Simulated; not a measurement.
**AlH₂+ (triplet): the correlation ladder at distance Al1–H2 = 3.231 Å, cc-pVTZ**

Aim: climb from Hartree-Fock through coupled cluster and multireference methods for AlH₂+ (triplet) at one geometry and basis, and see what each rung misses.

Method: cc-pVTZ, core rule «outside noble gas», up to 5 orbitals frozen; program: unnamed code, Gaussian basis.

To be run: UHF; CCSD(T) on ROHF; CCSD(T) on UHF; BCCD(T) on ROHF; CISD; CCSDT(Q) on ROHF; CCSDT(Q) on UHF; CASSCF and MRCISD+Q, 4 electrons in 4 orbitals; CASSCF and NEVPT2, 4 electrons in 4 orbitals; CASSCF and MRCISD+Q, 4 electrons in 6 orbitals; CASSCF and NEVPT2, 4 electrons in 6 orbitals; Full CI.

19 further runs of the same task are left out: 4 for a known fault of the program, 9 that didn't finish, 6 set aside as unsound or not needed.

## Step 1: The geometry

The geometry derives from a PBE0/def2-TZVP stationary point (not a proven minimum). One bond is set to the value named and the two fragments are kept rigid.

3 atoms, charge 1, spin multiplicity 3.

Atoms are counted from 1 here; the program's logs count them from 0.

Bond lengths: Al1–H3 1.722 Å.

In the tables R marks a restricted open-shell determinant and U an unrestricted one; 'pair' is the active space of 4 electrons in 4 orbitals; 'valence' is the active space of 4 electrons in 6 orbitals; energies count from the table's Hartree-Fock row.

## Step 2: UHF

The input, in.yaml:

```yaml
crystal:
  periodic: [false, false, false]
  atoms:
    - {symbol: Al, position_ang: [0.000000, -0.027394, -0.146817]}
    - {symbol: H, position_ang: [0.000000, 1.660288, 2.608376]}
    - {symbol: H, position_ang: [0.000000, -0.926973, 1.321774]}
basis:
  gaussian: {orbitals: cc-pVTZ}
total_charge: 1
magnetization: {spin_polarized: true, initial_magnetization: 2}
hamiltonian: {xc: hf}
output: {orbitals: {seedname: orbitals}}
```

Started as:

```
dft run in.yaml --threads 1 --pin off --events-out ev --progress --plain --max-ram 2393MiB
```

The log of the run:

```text
Functional definition: HF
  name "HF"
  cite "Fock, Z. Phys. 61, 126 (1930) doi:10.1007/BF01340294"
  parent pbe
  exchange = exact_x
  correlation = 0
462 factors; their error is unknown
mean field evaluation 1: about -6603.1191 eV, gradient 6.7e0 eV
mean field evaluation 2: about -6603.7990 eV, gradient 2.6e0 eV
mean field evaluation 4: about -6603.9549 eV, gradient 2.1e-1 eV
mean field evaluation 8: about -6604.0482 eV, gradient 2.2e-4 eV
mean field -6604.04822364 eV, -242.6942958343 hartree, gradient 1.2e-5 eV, S^2 2.045564; 0 other end points of the search recorded, 0 dependent functions left out
reference -6604.04822364 eV, -242.6942958343 hartree; 8, 6 occupied and 54, 56 virtual orbitals, 462 factors
Total energy: -6604.04822364 eV, -242.6942958343 hartree
```

Run time: 0.3 s. Hardware: 1 thread of Intel Xeon Platinum 8259CL at 2.50GHz, shared host.

From the report: ⟨S²⟩ of the determinant 2.046 (pure triplet: 2.00).

## Step 3: CCSD(T) on ROHF

in.yaml, as its differences from that of step 2:

```diff
@@ -9,4 +9,3 @@
 total_charge: 1
-magnetization: {spin_polarized: true, initial_magnetization: 2}
-hamiltonian: {xc: hf}
-output: {orbitals: {seedname: orbitals}}
+magnetization: {spin_polarized: false, initial_magnetization: 2}
+correlation: {method: ccsd_t, electrons: outside_noble_gas}
```

Launched as before.

The log of the run (excerpt; [...] marks lines left out):

```text
Functional definition: HF
  name "HF"
  cite "Fock, Z. Phys. 61, 126 (1930) doi:10.1007/BF01340294"
  parent pbe
[...]
358 factors; integrals over basis functions are off by at most 9.3e-4 eV
[...]
mean field -6603.86874040 eV, -242.6876999466 hartree, gradient 2.5e-6 eV, S^2 2.000000; 0 other end points of the search recorded, 0 dependent functions left out
[...]
5 core orbitals not correlated: weight in the atoms' cores, before any rotation towards them, 1.000 or more for the frozen orbitals, at most 0.000 for the correlated occupied ones
reference -6603.86874040 eV, -242.6876999466 hartree; 3, 1 occupied and 54, 56 virtual orbitals, 358 factors
second order -0.99744587 eV of doubles, -0.05516813 eV of singles
cycle   1  -1.27476022 eV  change   -2.2e-1 eV  update   5.2e-2
[...]
cycle  12  -1.45429826 eV  change    1.3e-6 eV  update   2.5e-6
perturbative correction -0.02691863 eV, -0.0009892416 hartree
Total energy: -6605.34995729 eV, -242.7421336634 hartree
```

Wall time 1.5 s (1 thread of Intel Xeon Platinum 8259CL at 2.50GHz, shared host).

From the report: correlation -1.4812 eV; T1 0.050; largest double amplitude 0.09.

## Step 4: CCSD(T) on UHF

in.yaml, as its differences from that of step 3:

```diff
@@ -9,3 +9,3 @@
 total_charge: 1
-magnetization: {spin_polarized: false, initial_magnetization: 2}
+magnetization: {spin_polarized: true, initial_magnetization: 2}
 correlation: {method: ccsd_t, electrons: outside_noble_gas}
```

Launched as before.

The log of the run (excerpt; [...] marks lines left out):

```text
Functional definition: HF
  name "HF"
  cite "Fock, Z. Phys. 61, 126 (1930) doi:10.1007/BF01340294"
  parent pbe
[...]
358 factors; integrals over basis functions are off by at most 9.3e-4 eV
[...]
mean field -6604.04838291 eV, -242.6943016871 hartree, gradient 3.3e-6 eV, S^2 2.045563; 2 other end points of the search recorded, 0 dependent functions left out
determinant -6604.04838291 eV, -242.6943016871 hartree, with singles and doubles -6605.38008510 eV, -242.7432408401 hartree
determinant -6599.49253521 eV, -242.5268773721 hartree, with singles and doubles -6599.82252305 eV, -242.5390042015 hartree
5 core orbitals not correlated: weight in the atoms' cores, before any rotation towards them, 1.000 or more for the frozen orbitals, at most 0.000 for the correlated occupied ones
reference -6604.04838291 eV, -242.6943016871 hartree; 3, 1 occupied and 54, 56 virtual orbitals, 358 factors
second order -0.90492112 eV of doubles, -0.00000000 eV of singles
cycle   1  -1.28049733 eV  change   -8.4e-2 eV  update   1.6e-2
[...]
cycle  10  -1.28614354 eV  change    2.7e-6 eV  update   4.3e-6
perturbative correction -0.01783667 eV, -0.0006554856 hartree
Total energy: -6605.35236313 eV, -242.7422220762 hartree
```

It took 2 s on 1 thread of Intel Xeon Platinum 8259CL at 2.50GHz, shared host.

From the report: ⟨S²⟩ of the determinant 2.046 (pure triplet: 2.00); correlation -1.3040 eV; T1 0.023; largest double amplitude 0.09.

## Step 5: BCCD(T) on ROHF

in.yaml, as its differences from that of step 4:

```diff
@@ -9,3 +9,3 @@
 total_charge: 1
-magnetization: {spin_polarized: true, initial_magnetization: 2}
-correlation: {method: ccsd_t, electrons: outside_noble_gas}
+magnetization: {spin_polarized: false, initial_magnetization: 2}
+correlation: {method: bccd_t, electrons: outside_noble_gas}
```

Launched as before.

The log of the run (excerpt; [...] marks lines left out):

```text
Functional definition: HF
  name "HF"
  cite "Fock, Z. Phys. 61, 126 (1930) doi:10.1007/BF01340294"
  parent pbe
[...]
358 factors; integrals over basis functions are off by at most 9.3e-4 eV
[...]
mean field -6603.86874040 eV, -242.6876999466 hartree, gradient 2.5e-6 eV, S^2 2.000000; 0 other end points of the search recorded, 0 dependent functions left out
[...]
5 core orbitals not correlated: weight in the atoms' cores, before any rotation towards them, 1.000 or more for the frozen orbitals, at most 0.000 for the correlated occupied ones
reference -6603.86874040 eV, -242.6876999466 hartree; 3, 1 occupied and 54, 56 virtual orbitals, 358 factors
second order -0.99744587 eV of doubles, -0.05516813 eV of singles
cycle   1  -1.29807800 eV  change   -2.4e-1 eV  update   5.4e-2
[...]
cycle  12  -1.46116295 eV  change   -2.5e-6 eV  update   4.0e-6
perturbative correction -0.02091355 eV, -0.0007685588 hartree
Total energy: -6605.35081690 eV, -242.7421652534 hartree
```

It took 2.3 s on 1 thread of Intel Xeon Platinum 8259CL at 2.50GHz, shared host.

From the report: correlation -1.4821 eV; largest double amplitude 0.09.

## Step 6: CISD

in.yaml, as its differences from that of step 5:

```diff
@@ -10,2 +10,2 @@
 magnetization: {spin_polarized: false, initial_magnetization: 2}
-correlation: {method: bccd_t, electrons: outside_noble_gas}
+correlation: {active_space: {ras: {orbitals: [1, 2, 54], electrons: 4, max_holes: 2, max_particles: 2}, fixed_orbitals: true}}
```

Same command.

The log of the run:

```text
Functional definition: HF
  name "HF"
  cite "Fock, Z. Phys. 61, 126 (1930) doi:10.1007/BF01340294"
  parent pbe
  exchange = exact_x
  correlation = 0
358 factors; integrals over basis functions are off by at most 9.3e-4 eV
mean field evaluation 1: about -6603.0947 eV, gradient 6.5e0 eV
mean field evaluation 2: about -6603.0965 eV, gradient 6.5e0 eV
mean field evaluation 4: about -6603.8123 eV, gradient 9.9e-1 eV
mean field evaluation 8: about -6603.8678 eV, gradient 1.6e-1 eV
mean field evaluation 16: about -6603.8687 eV, gradient 2.5e-6 eV
mean field -6603.86874040 eV, -242.6876999466 hartree, gradient 2.5e-6 eV, S^2 2.000000; 0 other end points of the search recorded, 0 dependent functions left out
reference -6603.86874040 eV, -242.6876999466 hartree; 8, 6 occupied and 54, 56 virtual orbitals, 358 factors
state -6605.31857121 eV, -242.7409802461 hartree
Total energy: -6605.31857121 eV, -242.7409802461 hartree
```

Run time: 1.2 s. Hardware: 1 thread of Intel Xeon Platinum 8259CL at 2.50GHz, shared host.

From the report: 19,935 determinants.

## Step 7: CCSDT(Q) on ROHF

in.yaml, as its differences from that of step 6:

```diff
@@ -10,2 +10,2 @@
 magnetization: {spin_polarized: false, initial_magnetization: 2}
-correlation: {active_space: {ras: {orbitals: [1, 2, 54], electrons: 4, max_holes: 2, max_particles: 2}, fixed_orbitals: true}}
+correlation: {method: ccsdt_q, electrons: outside_noble_gas}
```

Launched as before.

The log of the run (excerpt; [...] marks lines left out):

```text
Functional definition: HF
  name "HF"
  cite "Fock, Z. Phys. 61, 126 (1930) doi:10.1007/BF01340294"
  parent pbe
[...]
687 factors; integrals over basis functions are off by at most 1.8e-7 eV
[...]
mean field -6603.86875276 eV, -242.6877004010 hartree, gradient 2.7e-6 eV, S^2 2.000000; 0 other end points of the search recorded, 0 dependent functions left out
[...]
5 core orbitals not correlated: weight in the atoms' cores, before any rotation towards them, 1.000 or more for the frozen orbitals, at most 0.000 for the correlated occupied ones
reference -6603.86875276 eV, -242.6877004010 hartree; 3, 1 occupied and 54, 56 virtual orbitals, 687 factors
second order -0.99745038 eV of doubles, -0.05516845 eV of singles
cycle   1  -1.27475147 eV  change   -2.2e-1 eV  update   5.4e-2
[...]
cycle  16  -1.48986240 eV  change   -2.0e-7 eV  update   3.5e-7
perturbative correction -0.00004029 eV, -0.0000014807 hartree
Total energy: -6605.35865545 eV, -242.7424533150 hartree
```

Run time: 15 s. Hardware: 1 thread of Intel Xeon Platinum 8259CL at 2.50GHz, shared host; peak memory 0.34 GiB.

From the report: correlation -1.4899 eV; T1 0.052; largest double amplitude 0.10.

## Step 8: CCSDT(Q) on UHF

in.yaml, as its differences from that of step 7:

```diff
@@ -9,3 +9,3 @@
 total_charge: 1
-magnetization: {spin_polarized: false, initial_magnetization: 2}
+magnetization: {spin_polarized: true, initial_magnetization: 2}
 correlation: {method: ccsdt_q, electrons: outside_noble_gas}
```

Same command.

The log of the run (excerpt; [...] marks lines left out):

```text
Functional definition: HF
  name "HF"
  cite "Fock, Z. Phys. 61, 126 (1930) doi:10.1007/BF01340294"
  parent pbe
[...]
687 factors; integrals over basis functions are off by at most 1.8e-7 eV
[...]
mean field -6604.04839593 eV, -242.6943021655 hartree, gradient 3.6e-6 eV, S^2 2.045564; 2 other end points of the search recorded, 0 dependent functions left out
determinant -6604.04839593 eV, -242.6943021655 hartree, with singles and doubles -6605.38009843 eV, -242.7432413299 hartree
determinant -6599.49253971 eV, -242.5268775376 hartree, with singles and doubles -6599.82252384 eV, -242.5390042308 hartree
5 core orbitals not correlated: weight in the atoms' cores, before any rotation towards them, 1.000 or more for the frozen orbitals, at most 0.000 for the correlated occupied ones
reference -6604.04839593 eV, -242.6943021655 hartree; 3, 1 occupied and 54, 56 virtual orbitals, 687 factors
second order -0.90492464 eV of doubles, -0.00000000 eV of singles
cycle   1  -1.11429276 eV  change   -2.1e-1 eV  update   5.2e-2
[...]
cycle  16  -1.31146509 eV  change   -2.1e-7 eV  update   2.8e-7
perturbative correction -0.00003371 eV, -0.0000012388 hartree
Total energy: -6605.35989472 eV, -242.7424988573 hartree
```

Wall time 14 s (1 thread of Intel Xeon Platinum 8259CL at 2.50GHz, shared host); peak memory 0.33 GiB.

From the report: ⟨S²⟩ of the determinant 2.046 (pure triplet: 2.00); correlation -1.3115 eV; T1 0.023; largest double amplitude 0.09.

(Continued in part 2 of 2.)
